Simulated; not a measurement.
# CHAl (singlet): PBE, r2SCAN, PBE0, B3LYP, wB97X-V, wB97M-V, HSE06 over vertical spin and charge gaps and displaced geometries, cc-pVTZ, part 2 of 3

Gaussian basis; cc-pVTZ, all electrons in the functionals. The steps go on from the part before.

## (13) PBE0, displaced geometry v2

Contents of in.yaml:

```yaml
crystal:
  periodic: [false, false, false]
  atoms:
    - {symbol: Al, position_ang: [0.051730, 0.031773, 0.617481]}
    - {symbol: C, position_ang: [-0.113144, -0.118443, -1.214602]}
    - {symbol: H, position_ang: [-0.036524, 0.560829, -2.056034]}
basis:
  gaussian: {orbitals: cc-pVTZ}
magnetization: {spin_polarized: true, initial_magnetization: 0}
hamiltonian: {xc: {name: PBE0}}
output: {forces: true, orbitals: {seedname: orbitals}}
```

On the command line:

```console
$ dft run in.yaml --threads 1 --pin off --events-out ev --progress --plain --max-ram 2393MiB
```

What it wrote, cut to the lines that bear on the results:

```text
Functional definition: PBE0
  name "PBE0"
  cite "Adamo & Barone, J. Chem. Phys. 110, 6158 (1999) doi:10.1063/1.478522"
  cite "Perdew, Burke & Ernzerhof, Phys. Rev. Lett. 77, 3865 (1996) doi:10.1103/PhysRevLett.77.3865"
  parent pbe
[...]
518 factors; their error is unknown
[...]
mean field -7641.60882089 eV, -280.8239444992 hartree, gradient 3.8e-6 eV, S^2 1.048378; 10 other end points of the search recorded, 0 dependent functions left out
[...]
reference -7641.60884314 eV, -280.8239453170 hartree; 10, 10 occupied and 68, 68 virtual orbitals, 518 factors
Total energy: -7641.60884314 eV, -280.8239453170 hartree
Atom 0 at     0.051730     0.031773     0.617481 Å, force     0.107161     0.033414     1.369146 eV/Å
Atom 1 at    -0.113144    -0.118443    -1.214602 Å, force    -0.107806    -0.177330    -0.978219 eV/Å
Atom 2 at    -0.036524     0.560829    -2.056034 Å, force     0.000646     0.143916    -0.390927 eV/Å
Dipole moment:     0.014746     0.067960     0.012415 e Å
```

It took 16 s on 1 thread of Arm Neoverse V2, shared host.

From the report: ⟨S²⟩ of the determinant 1.048 (pure singlet: 0.00). The determinant is far from a pure spin state, so its energy mixes those of several spin states (harmless only where they are near-degenerate, as at dissociation).

From charge 0, singlet: +0.1 kcal/mol.

## (14) B3LYP, charge 0, singlet

Contents of in.yaml:

```yaml
crystal:
  periodic: [false, false, false]
  atoms:
    - {symbol: Al, position_ang: [0.000000, 0.033682, 0.621048]}
    - {symbol: C, position_ang: [0.000000, -0.124908, -1.222629]}
    - {symbol: H, position_ang: [0.000000, 0.586788, -2.055880]}
basis:
  gaussian: {orbitals: cc-pVTZ}
magnetization: {spin_polarized: true, initial_magnetization: 0}
hamiltonian: {xc: {name: B3LYP}}
```

Launched as before.

What it wrote, cut to the lines that bear on the results:

```text
Functional definition: B3LYP
  name "B3LYP"
  cite "Stephens, Devlin, Chabalowski & Frisch, J. Phys. Chem. 98, 11623 (1994) doi:10.1021/j100096a001"
  cite "Becke, Phys. Rev. A 38, 3098 (1988) doi:10.1103/PhysRevA.38.3098"
  cite "Lee, Yang & Parr, Phys. Rev. B 37, 785 (1988) doi:10.1103/PhysRevB.37.785"
  cite "Vosko, Wilk & Nusair, Can. J. Phys. 58, 1200 (1980) doi:10.1139/p80-159"
[...]
509 factors; their error is unknown
[...]
mean field -7646.78960592 eV, -281.0143348376 hartree, gradient 2.3e-6 eV, S^2 1.027194; 8 other end points of the search recorded, 0 dependent functions left out
reference -7646.78978833 eV, -281.0143415407 hartree; 10, 10 occupied and 68, 68 virtual orbitals, 509 factors
Total energy: -7646.78978833 eV, -281.0143415407 hartree
```

Run time: 14 s. Hardware: 1 thread of Arm Neoverse V2, shared host.

From the report: ⟨S²⟩ of the determinant 1.027 (pure singlet: 0.00). The determinant is far from a pure spin state, so its energy mixes those of several spin states (harmless only where they are near-degenerate, as at dissociation).

## (15) B3LYP, charge 1, doublet

in.yaml, as its differences from that of step 14:

```diff
@@ -8,3 +8,4 @@
   gaussian: {orbitals: cc-pVTZ}
-magnetization: {spin_polarized: true, initial_magnetization: 0}
+total_charge: 1
+magnetization: {spin_polarized: true, initial_magnetization: 1}
 hamiltonian: {xc: {name: B3LYP}}
```

The command is unchanged.

What it wrote, cut to the lines that bear on the results:

```text
Functional definition: B3LYP
  name "B3LYP"
  cite "Stephens, Devlin, Chabalowski & Frisch, J. Phys. Chem. 98, 11623 (1994) doi:10.1021/j100096a001"
  cite "Becke, Phys. Rev. A 38, 3098 (1988) doi:10.1103/PhysRevA.38.3098"
  cite "Lee, Yang & Parr, Phys. Rev. B 37, 785 (1988) doi:10.1103/PhysRevB.37.785"
  cite "Vosko, Wilk & Nusair, Can. J. Phys. 58, 1200 (1980) doi:10.1139/p80-159"
[...]
509 factors; their error is unknown
[...]
mean field -7638.66959588 eV, -280.7159299723 hartree, gradient 8.0e-6 eV, S^2 1.476549; 3 other end points of the search recorded, 0 dependent functions left out
reference -7638.66978865 eV, -280.7159370565 hartree; 10, 9 occupied and 68, 69 virtual orbitals, 509 factors
Total energy: -7638.66978865 eV, -280.7159370565 hartree
```

Wall time 5 s (1 thread of Arm Neoverse V2, shared host).

From the report: ⟨S²⟩ of the determinant 1.477 (pure doublet: 0.75). The determinant is far from a pure spin state, so its energy mixes those of several spin states (harmless only where they are near-degenerate, as at dissociation).

From charge 0, singlet: +187.3 kcal/mol.

## (16) B3LYP, displaced geometry v1

Contents of in.yaml:

```yaml
crystal:
  periodic: [false, false, false]
  atoms:
    - {symbol: Al, position_ang: [-0.000937, 0.037441, 0.625752]}
    - {symbol: C, position_ang: [-0.001771, -0.137291, -1.229078]}
    - {symbol: H, position_ang: [0.046193, 0.633715, -2.104943]}
basis:
  gaussian: {orbitals: cc-pVTZ}
magnetization: {spin_polarized: true, initial_magnetization: 0}
hamiltonian: {xc: {name: B3LYP}}
```

Same command.

What it wrote, cut to the lines that bear on the results:

```text
Functional definition: B3LYP
  name "B3LYP"
  cite "Stephens, Devlin, Chabalowski & Frisch, J. Phys. Chem. 98, 11623 (1994) doi:10.1021/j100096a001"
  cite "Becke, Phys. Rev. A 38, 3098 (1988) doi:10.1103/PhysRevA.38.3098"
  cite "Lee, Yang & Parr, Phys. Rev. B 37, 785 (1988) doi:10.1103/PhysRevB.37.785"
  cite "Vosko, Wilk & Nusair, Can. J. Phys. 58, 1200 (1980) doi:10.1139/p80-159"
[...]
509 factors; their error is unknown
[...]
mean field -7646.72698614 eV, -281.0120336029 hartree, gradient 4.5e-6 eV, S^2 1.026504; 7 other end points of the search recorded, 0 dependent functions left out
reference -7646.72717183 eV, -281.0120404270 hartree; 10, 10 occupied and 68, 68 virtual orbitals, 509 factors
Total energy: -7646.72717183 eV, -281.0120404270 hartree
```

It took 12 s on 1 thread of Arm Neoverse V2, shared host.

From the report: ⟨S²⟩ of the determinant 1.027 (pure singlet: 0.00). The determinant is far from a pure spin state, so its energy mixes those of several spin states (harmless only where they are near-degenerate, as at dissociation).

From charge 0, singlet: +1.4 kcal/mol.

## (17) B3LYP, displaced geometry v2

Contents of in.yaml:

```yaml
crystal:
  periodic: [false, false, false]
  atoms:
    - {symbol: Al, position_ang: [0.051730, 0.031773, 0.617481]}
    - {symbol: C, position_ang: [-0.113144, -0.118443, -1.214602]}
    - {symbol: H, position_ang: [-0.036524, 0.560829, -2.056034]}
basis:
  gaussian: {orbitals: cc-pVTZ}
magnetization: {spin_polarized: true, initial_magnetization: 0}
hamiltonian: {xc: {name: B3LYP}}
```

Launched as before.

What it wrote, cut to the lines that bear on the results:

```text
Functional definition: B3LYP
  name "B3LYP"
  cite "Stephens, Devlin, Chabalowski & Frisch, J. Phys. Chem. 98, 11623 (1994) doi:10.1021/j100096a001"
  cite "Becke, Phys. Rev. A 38, 3098 (1988) doi:10.1103/PhysRevA.38.3098"
  cite "Lee, Yang & Parr, Phys. Rev. B 37, 785 (1988) doi:10.1103/PhysRevB.37.785"
  cite "Vosko, Wilk & Nusair, Can. J. Phys. 58, 1200 (1980) doi:10.1139/p80-159"
[...]
509 factors; their error is unknown
[...]
mean field -7646.78357345 eV, -281.0141131481 hartree, gradient 5.4e-6 eV, S^2 1.027371; 8 other end points of the search recorded, 0 dependent functions left out
reference -7646.78375517 eV, -281.0141198263 hartree; 10, 10 occupied and 68, 68 virtual orbitals, 509 factors
Total energy: -7646.78375517 eV, -281.0141198263 hartree
```

Wall time 12 s (1 thread of Arm Neoverse V2, shared host).

From the report: ⟨S²⟩ of the determinant 1.027 (pure singlet: 0.00). The determinant is far from a pure spin state, so its energy mixes those of several spin states (harmless only where they are near-degenerate, as at dissociation).

From charge 0, singlet: +0.1 kcal/mol.

## (18) wB97X-V, charge 0, singlet

Contents of in.yaml:

```yaml
crystal:
  periodic: [false, false, false]
  atoms:
    - {symbol: Al, position_ang: [0.000000, 0.033682, 0.621048]}
    - {symbol: C, position_ang: [0.000000, -0.124908, -1.222629]}
    - {symbol: H, position_ang: [0.000000, 0.586788, -2.055880]}
basis:
  gaussian: {orbitals: cc-pVTZ}
magnetization: {spin_polarized: true, initial_magnetization: 0}
hamiltonian: {xc: {name: wB97X-V}}
```

The command is unchanged.

What it wrote, cut to the lines that bear on the results:

```text
Functional definition: wB97X-V
  name "wB97X-V"
  cite "Mardirossian & Head-Gordon, Phys. Chem. Chem. Phys. 16, 9904 (2014) doi:10.1039/C3CP54374A"
  cite "Becke, J. Chem. Phys. 107, 8554 (1997) doi:10.1063/1.475007"
  cite "Vydrov & Van Voorhis, J. Chem. Phys. 133, 244103 (2010) doi:10.1063/1.3521275"
[...]
      + integral(e_c_pw_opposite_spin*poly(b97_u_opposite, cos0, cos1)) + vv10(b, c)
506 factors; their error is unknown
123 factors; integrals over basis functions are off by at most 6.3e-5 eV
[...]
mean field -7644.38613680 eV, -280.9260089764 hartree, gradient 7.1e-6 eV, S^2 1.035769; 11 other end points of the search recorded, 0 dependent functions left out
reference -7644.38613606 eV, -280.9260089492 hartree; 10, 10 occupied and 68, 68 virtual orbitals, 506 factors
Total energy: -7644.38613606 eV, -280.9260089492 hartree
```

Run time: 67 s. Hardware: 1 thread of Arm Neoverse V2, shared host.

From the report: ⟨S²⟩ of the determinant 1.036 (pure singlet: 0.00). The determinant is far from a pure spin state, so its energy mixes those of several spin states (harmless only where they are near-degenerate, as at dissociation).

## (19) wB97X-V, charge 1, doublet

in.yaml, as its differences from that of step 18:

```diff
@@ -8,3 +8,4 @@
   gaussian: {orbitals: cc-pVTZ}
-magnetization: {spin_polarized: true, initial_magnetization: 0}
+total_charge: 1
+magnetization: {spin_polarized: true, initial_magnetization: 1}
 hamiltonian: {xc: {name: wB97X-V}}
```

Launched as before.

What it wrote, cut to the lines that bear on the results:

```text
Functional definition: wB97X-V
  name "wB97X-V"
  cite "Mardirossian & Head-Gordon, Phys. Chem. Chem. Phys. 16, 9904 (2014) doi:10.1039/C3CP54374A"
  cite "Becke, J. Chem. Phys. 107, 8554 (1997) doi:10.1063/1.475007"
  cite "Vydrov & Van Voorhis, J. Chem. Phys. 133, 244103 (2010) doi:10.1063/1.3521275"
[...]
      + integral(e_c_pw_opposite_spin*poly(b97_u_opposite, cos0, cos1)) + vv10(b, c)
506 factors; their error is unknown
123 factors; integrals over basis functions are off by at most 6.3e-5 eV
[...]
mean field -7636.37635477 eV, -280.6316549160 hartree, gradient 1.0e-5 eV, S^2 1.558685; 3 other end points of the search recorded, 0 dependent functions left out
reference -7636.37635472 eV, -280.6316549140 hartree; 10, 9 occupied and 68, 69 virtual orbitals, 506 factors
Total energy: -7636.37635472 eV, -280.6316549140 hartree
```

Wall time 18 s (1 thread of Arm Neoverse V2, shared host).

From the report: ⟨S²⟩ of the determinant 1.559 (pure doublet: 0.75). The determinant is far from a pure spin state, so its energy mixes those of several spin states (harmless only where they are near-degenerate, as at dissociation).

From charge 0, singlet: +184.7 kcal/mol.

## (20) wB97M-V, charge 0, singlet

in.yaml, as its differences from that of step 19:

```diff
@@ -8,4 +8,4 @@
   gaussian: {orbitals: cc-pVTZ}
-total_charge: 1
-magnetization: {spin_polarized: true, initial_magnetization: 1}
-hamiltonian: {xc: {name: wB97X-V}}
+magnetization: {spin_polarized: true, initial_magnetization: 0}
+hamiltonian: {xc: {name: wB97M-V}}
+output: {forces: true, orbitals: {seedname: orbitals}}
```

The command is unchanged.

What it wrote:

```text
Functional definition: wB97M-V
  name "wB97M-V"
  cite "Mardirossian & Head-Gordon, J. Chem. Phys. 144, 214110 (2016) doi:10.1063/1.4952647"
  cite "Becke, J. Chem. Phys. 107, 8554 (1997) doi:10.1063/1.475007"
  cite "Vydrov & Van Voorhis, J. Chem. Phys. 133, 244103 (2010) doi:10.1063/1.3521275"
  # Of w^i u^j: cxij and so on, Table III.
  parameter omega = 0.3/bohr
  parameter cx = 0.15
  parameter cx01 = 1.007
  parameter cx10 = 0.259
  parameter css00 = 0.443
  parameter css04 = -1.437
  parameter css10 = -4.535
  parameter css20 = -3.390
  parameter css43 = 4.278
  parameter cos00 = 1.000
  parameter cos10 = 1.358
  parameter cos20 = 2.924
  parameter cos21 = -8.812
  parameter cos60 = -1.390
  parameter cos61 = 9.142
  parameter b = 6.0
  parameter c = 0.01
  gx(w, u) = 1 - cx + cx01*u + cx10*w
  gss(w, u) = css00 + css04*u^4 + css10*w + css20*w^2 + css43*w^4*u^3
  gos(w, u) = cos00 + cos10*w + (cos20 + cos21*u)*w^2 + (cos60 + cos61*u)*w^6
  exchange = spin_sum(e_x_unif_sr(omega)*gx(b97_w, b97_u_x)) + cx*exact_x_sr(omega) + exact_x_lr(omega)
  correlation = spin_sum(e_c_pw_mod_same_spin*gss(b97_w, b97_u_same))
      + integral(e_c_pw_mod_opposite_spin*gos(b97_w_opposite, b97_u_opposite)) + vv10(b, c)
497 factors; their error is unknown
123 factors; integrals over basis functions are off by at most 6.3e-5 eV
mean field evaluation 1: about -7634.5934 eV, gradient 3.8e1 eV
mean field evaluation 2: about -7613.4051 eV, gradient 6.0e1 eV
mean field evaluation 4: about -7644.2192 eV, gradient 2.7e0 eV
mean field evaluation 8: about -7644.4356 eV, gradient 1.1e-1 eV
mean field evaluation 16: about -7644.4431 eV, gradient 1.7e-4 eV
mean field evaluation 32: about -7645.0179 eV, gradient 3.9e-5 eV
mean field evaluation 64: about -7645.0187 eV, gradient 6.9e-2 eV
mean field evaluation 96: about -7644.4630 eV, gradient 1.1e-3 eV
mean field evaluation 128: about -7643.9542 eV, gradient 5.6e0 eV
mean field -7645.02752438 eV, -280.9495795352 hartree, gradient 5.7e-9 eV, S^2 1.015170; 10 other end points of the search recorded, 0 dependent functions left out
the calculation of the forces begins
reference -7645.02755800 eV, -280.9495807706 hartree; 10, 10 occupied and 68, 68 virtual orbitals, 497 factors
Total energy: -7645.02755800 eV, -280.9495807706 hartree
Atom 0 at     0.000000     0.033682     0.621048 Å, force     0.000000     0.022900     1.513157 eV/Å
Atom 1 at     0.000000    -0.124908    -1.222629 Å, force     0.000000     0.197095    -1.492867 eV/Å
Atom 2 at     0.000000     0.586788    -2.055880 Å, force    -0.000000    -0.219995    -0.020290 eV/Å
Dipole moment:    -0.000000     0.079150     0.023973 e Å
```

Wall time 68 s (1 thread of Arm Neoverse V2, shared host).

From the report: ⟨S²⟩ of the determinant 1.015 (pure singlet: 0.00). The determinant is far from a pure spin state, so its energy mixes those of several spin states (harmless only where they are near-degenerate, as at dissociation).

## (21) wB97M-V, charge 1, doublet

in.yaml, as its differences from that of step 20:

```diff
@@ -8,4 +8,5 @@
   gaussian: {orbitals: cc-pVTZ}
-magnetization: {spin_polarized: true, initial_magnetization: 0}
+total_charge: 1
+magnetization: {spin_polarized: true, initial_magnetization: 1}
 hamiltonian: {xc: {name: wB97M-V}}
-output: {forces: true, orbitals: {seedname: orbitals}}
+output: {orbitals: {seedname: orbitals}}
```

The command is unchanged.

What it wrote, cut to the lines that bear on the results:

```text
Functional definition: wB97M-V
  name "wB97M-V"
  cite "Mardirossian & Head-Gordon, J. Chem. Phys. 144, 214110 (2016) doi:10.1063/1.4952647"
  cite "Becke, J. Chem. Phys. 107, 8554 (1997) doi:10.1063/1.475007"
  cite "Vydrov & Van Voorhis, J. Chem. Phys. 133, 244103 (2010) doi:10.1063/1.3521275"
  # Of w^i u^j: cxij and so on, Table III.
[...]
  gx(w, u) = 1 - cx + cx01*u + cx10*w
[...]
      + integral(e_c_pw_mod_opposite_spin*gos(b97_w_opposite, b97_u_opposite)) + vv10(b, c)
497 factors; their error is unknown
123 factors; integrals over basis functions are off by at most 6.3e-5 eV
[...]
mean field -7637.16422121 eV, -280.6606084735 hartree, gradient 1.6e-5 eV, S^2 1.498573; 3 other end points of the search recorded, 0 dependent functions left out
reference -7637.16425753 eV, -280.6606098082 hartree; 10, 9 occupied and 68, 69 virtual orbitals, 497 factors
Total energy: -7637.16425753 eV, -280.6606098082 hartree
```

Wall time 20 s (1 thread of Arm Neoverse V2, shared host).

From the report: ⟨S²⟩ of the determinant 1.499 (pure doublet: 0.75). The determinant is far from a pure spin state, so its energy mixes those of several spin states (harmless only where they are near-degenerate, as at dissociation).

From charge 0, singlet: +181.3 kcal/mol.

## (22) wB97M-V, displaced geometry v1

Contents of in.yaml:

```yaml
crystal:
  periodic: [false, false, false]
  atoms:
    - {symbol: Al, position_ang: [-0.000937, 0.037441, 0.625752]}
    - {symbol: C, position_ang: [-0.001771, -0.137291, -1.229078]}
    - {symbol: H, position_ang: [0.046193, 0.633715, -2.104943]}
basis:
  gaussian: {orbitals: cc-pVTZ}
magnetization: {spin_polarized: true, initial_magnetization: 0}
hamiltonian: {xc: {name: wB97M-V}}
output: {orbitals: {seedname: orbitals}}
```

The command is unchanged.

What it wrote, cut to the lines that bear on the results:

```text
Functional definition: wB97M-V
  name "wB97M-V"
  cite "Mardirossian & Head-Gordon, J. Chem. Phys. 144, 214110 (2016) doi:10.1063/1.4952647"
  cite "Becke, J. Chem. Phys. 107, 8554 (1997) doi:10.1063/1.475007"
  cite "Vydrov & Van Voorhis, J. Chem. Phys. 133, 244103 (2010) doi:10.1063/1.3521275"
  # Of w^i u^j: cxij and so on, Table III.
[...]
  gx(w, u) = 1 - cx + cx01*u + cx10*w
[...]
      + integral(e_c_pw_mod_opposite_spin*gos(b97_w_opposite, b97_u_opposite)) + vv10(b, c)
497 factors; their error is unknown
123 factors; integrals over basis functions are off by at most 6.2e-5 eV
[...]
mean field -7644.95952429 eV, -280.9470805781 hartree, gradient 4.5e-6 eV, S^2 1.014685; 9 other end points of the search recorded, 0 dependent functions left out
reference -7644.95955826 eV, -280.9470818264 hartree; 10, 10 occupied and 68, 68 virtual orbitals, 497 factors
Total energy: -7644.95955826 eV, -280.9470818264 hartree
```

Wall time 74 s (1 thread of Arm Neoverse V2, shared host).

From the report: ⟨S²⟩ of the determinant 1.015 (pure singlet: 0.00). The determinant is far from a pure spin state, so its energy mixes those of several spin states (harmless only where they are near-degenerate, as at dissociation).

From charge 0, singlet: +1.6 kcal/mol.

## (23) wB97M-V, displaced geometry v2

Contents of in.yaml:

```yaml
crystal:
  periodic: [false, false, false]
  atoms:
    - {symbol: Al, position_ang: [0.051730, 0.031773, 0.617481]}
    - {symbol: C, position_ang: [-0.113144, -0.118443, -1.214602]}
    - {symbol: H, position_ang: [-0.036524, 0.560829, -2.056034]}
basis:
  gaussian: {orbitals: cc-pVTZ}
magnetization: {spin_polarized: true, initial_magnetization: 0}
hamiltonian: {xc: {name: wB97M-V}}
output: {forces: true, orbitals: {seedname: orbitals}}
```

Same command.

What it wrote:

```text
Functional definition: wB97M-V
  name "wB97M-V"
  cite "Mardirossian & Head-Gordon, J. Chem. Phys. 144, 214110 (2016) doi:10.1063/1.4952647"
  cite "Becke, J. Chem. Phys. 107, 8554 (1997) doi:10.1063/1.475007"
  cite "Vydrov & Van Voorhis, J. Chem. Phys. 133, 244103 (2010) doi:10.1063/1.3521275"
  # Of w^i u^j: cxij and so on, Table III.
  parameter omega = 0.3/bohr
  parameter cx = 0.15
  parameter cx01 = 1.007
  parameter cx10 = 0.259
  parameter css00 = 0.443
  parameter css04 = -1.437
  parameter css10 = -4.535
  parameter css20 = -3.390
  parameter css43 = 4.278
  parameter cos00 = 1.000
  parameter cos10 = 1.358
  parameter cos20 = 2.924
  parameter cos21 = -8.812
  parameter cos60 = -1.390
  parameter cos61 = 9.142
  parameter b = 6.0
  parameter c = 0.01
  gx(w, u) = 1 - cx + cx01*u + cx10*w
  gss(w, u) = css00 + css04*u^4 + css10*w + css20*w^2 + css43*w^4*u^3
  gos(w, u) = cos00 + cos10*w + (cos20 + cos21*u)*w^2 + (cos60 + cos61*u)*w^6
  exchange = spin_sum(e_x_unif_sr(omega)*gx(b97_w, b97_u_x)) + cx*exact_x_sr(omega) + exact_x_lr(omega)
  correlation = spin_sum(e_c_pw_mod_same_spin*gss(b97_w, b97_u_same))
      + integral(e_c_pw_mod_opposite_spin*gos(b97_w_opposite, b97_u_opposite)) + vv10(b, c)
497 factors; their error is unknown
123 factors; integrals over basis functions are off by at most 6.3e-5 eV
mean field evaluation 1: about -7634.3353 eV, gradient 3.8e1 eV
mean field evaluation 2: about -7612.4208 eV, gradient 6.1e1 eV
mean field evaluation 4: about -7644.2033 eV, gradient 2.8e0 eV
mean field evaluation 8: about -7644.4336 eV, gradient 1.2e-1 eV
mean field evaluation 16: about -7644.4412 eV, gradient 1.8e-4 eV
mean field evaluation 32: about -7645.0130 eV, gradient 4.4e-5 eV
mean field evaluation 64: about -7645.0139 eV, gradient 6.7e-2 eV
mean field evaluation 96: about -7644.4644 eV, gradient 1.1e-3 eV
mean field evaluation 128: about -7644.4246 eV, gradient 2.5e0 eV
mean field -7645.02238043 eV, -280.9493904986 hartree, gradient 5.7e-9 eV, S^2 1.015231; 10 other end points of the search recorded, 0 dependent functions left out
the calculation of the forces begins
reference -7645.02241396 eV, -280.9493917308 hartree; 10, 10 occupied and 68, 68 virtual orbitals, 497 factors
Total energy: -7645.02241396 eV, -280.9493917308 hartree
Atom 0 at     0.051730     0.031773     0.617481 Å, force     0.122600     0.026419     1.599208 eV/Å
Atom 1 at    -0.113144    -0.118443    -1.214602 Å, force    -0.104187    -0.046696    -1.291692 eV/Å
Atom 2 at    -0.036524     0.560829    -2.056034 Å, force    -0.018412     0.020277    -0.307516 eV/Å
Dipole moment:     0.016048     0.074433     0.012198 e Å
```

It took 68 s on 1 thread of Arm Neoverse V2, shared host.

From the report: ⟨S²⟩ of the determinant 1.015 (pure singlet: 0.00). The determinant is far from a pure spin state, so its energy mixes those of several spin states (harmless only where they are near-degenerate, as at dissociation).

From charge 0, singlet: +0.1 kcal/mol.

[end of part 2 of 3]
